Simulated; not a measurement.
# Where PBE holds and where it fails for fcc Al

Programs: an electronic-structure code.

| property | PBE | LDA | PBEsol | r²SCAN | HSE06 | reference | PBE less reference |
|---|---|---|---|---|---|---|---|
| lattice parameter a (Å) | 4.040 | 3.982 | 4.014 | 3.992 | 4.019 | 4.018 | +0.55 % |
| bulk modulus (GPa) | 76.9 | 83.2 | 81.5 | 92.8 | 82.6 | 80.8 | -4.8 % |
| cohesive energy (eV/atom) | 3.43 | 4.00 | 3.81 | 3.59 | 3.42 | 3.43 | 0.00 eV/atom |
| elastic constant C11 (GPa) | 105 | 115 | 112 | 132 | – | 114 | -7.9 % |
| elastic constant C44 (GPa) | 27.7 | 30.2 | 31.0 | 40.4 | – | 31.6 | -12.3 % |
| polycrystal shear modulus (GPa) | 24.3 | 26.9 | 27.0 | 35.5 | – | – | – |

PBE is well off the measurement for the elastic constant C44 (-12.3 %, at least halved by LDA, PBEsol). It does well for the bulk modulus (-4.8 %), cohesive energy (0.00 eV/atom). In between: lattice constant a (+0.55 %), elastic constant C11 (-7.9 %). Where no measured value is used, PBE differs from r²SCAN by -32 % in the Voigt–Reuss–Hill shear modulus.

Low-temperature values still hold zero-point motion unless their source removed it.

Called good within 5.0 % for the bulk modulus, 0.10 eV/atom for the cohesive energy.

Called well off clearly beyond 0.50 % for the lattice constant a, 10.0 % for the bulk modulus, 0.20 eV/atom for the cohesive energy, 10.0 % for the elastic constant C11, 10.0 % for the elastic constant C44 (bounds picked here from the quality of each reference).

The references are measured values: lattice constant a corrected to a static lattice, bulk modulus corrected to a static lattice, cohesive energy corrected to a static lattice, elastic constant C11 low temperature, elastic constant C44 low temperature.

Unless a row names a cell, each level is at its own relaxed cell.

The program's density-functional and Hartree–Fock values are scalar-relativistic unless marked +SOC, with PAW data made under PBE.

References as tabulated in Mejia-Rodriguez and Trickey (2018), arXiv:1807.09216; Li et al. (2021), arXiv:2102.01972; Levämäki et al. (2014), arXiv:1402.3671.
